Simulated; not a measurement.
Computed properties of AlNi

AlNi:
```cif
data_AlNi
_chemical_formula_sum 'Al1 Ni1'
_space_group_name_H-M_alt 'Pm-3m'
_space_group_IT_number 221
_space_group_name_Hall '-P 4 2 3'
_cell_length_a 2.83227
_cell_length_b 2.83227
_cell_length_c 2.83227
_cell_angle_alpha 90.000
_cell_angle_beta 90.000
_cell_angle_gamma 90.000
loop_
_atom_site_label
_atom_site_type_symbol
_atom_site_symmetry_multiplicity
_atom_site_Wyckoff_symbol
_atom_site_fract_x
_atom_site_fract_y
_atom_site_fract_z
_atom_site_occupancy
Al1 Al 1 b 0.50000 0.50000 0.50000 1
Ni1 Ni 1 a 0.00000 0.00000 0.00000 1
```

Space group Pm-3m (No. 221), CsCl type; conventional cell a = b = c = 2.8323 Å, α = β = γ = 90.00°.

Method: the unnamed program at the LDA level (PAW). The cell and atoms are relaxed at this level. Other levels are named where they apply.

**Cell and energy**

```
Item                                                                 Value
-----------------------------------------------------  -------------------
Volume per atom                                                   11.36 Å³
Density                                                         6.26 g/cm³
Formation energy from the elements (no fitted shifts)  -68 kJ/mol of atoms
```

**Electronic structure**

```
Item                                                                         Value
------------------------------------  --------------------------------------------
Electronic character                                             metallic (no gap)
Density of states at the Fermi level  0.39 states/eV per atom (mean over ±0.08 eV)
```

**Mechanics**

```
Quantity                                                                      Result
--------------------------------------------  --------------------------------------
Bulk modulus (Birch–Murnaghan fit)                                           186 GPa
Pressure derivative B′                                                           4.3
Elastic constants (relaxed ions, GPa)                C11 = 241, C12 = 158, C44 = 133
Mechanical stability                          stable (all eigenvalues of C positive)
Hill bulk and shear moduli                                          186 and 83.7 GPa
Young's modulus                                                              218 GPa
Poisson's ratio                                                                 0.30
Debye temperature from the elastic constants                                   541 K
```

**Phonons**

```
Quantity                                        Value
-----------------------------  ----------------------
Highest zone-centre frequency                307 cm⁻¹
Zone-centre stability          no imaginary mode at Γ
```

Measured values beside these (the calculation is for a static lattice, so differences also hold thermal and zero-point effects unless the basis says static lattice):

| quantity | measured | LDA | basis and source |
|---|---|---|---|
| a (Å) | 2.882 | 2.832 | static lattice; 0 K; as given in H. Levämäki, M. P. J. Punkkinen, K. Kokko et al., Physical Review B (2014), arXiv:1402.3671 |
| B₀ (GPa) | 156 | 186 | room temperature; as given in arXiv:1910.09660 |
| ΔH_f (eV/atom) | -0.64 | -0.71 | room temperature; 298 K; as given in Amanda Wang, Ryan Kingsbury, Matthew McDermott et al., Scientific Reports (2021), doi:10.1038/s41598-021-94550-5 |

The cell was relaxed with LDA under the symmetry of its start. The run is not spin-polarised. As this level gives no gap, shear constants depend on the k-mesh and smearing (Fermi–Dirac, 0.1 eV here). As this level gives no gap, phonon frequencies hold no LO–TO term and depend on the k-mesh and smearing (Fermi–Dirac, 0.1 eV here). The references are the lowest solids computed at this level, not always the standard phases.

Potentials: the earlier of the program's two PAW sets. The files were generated under PBE; for other functionals the program regenerates the frozen cores, and for LDA and PBEsol the local potential too.
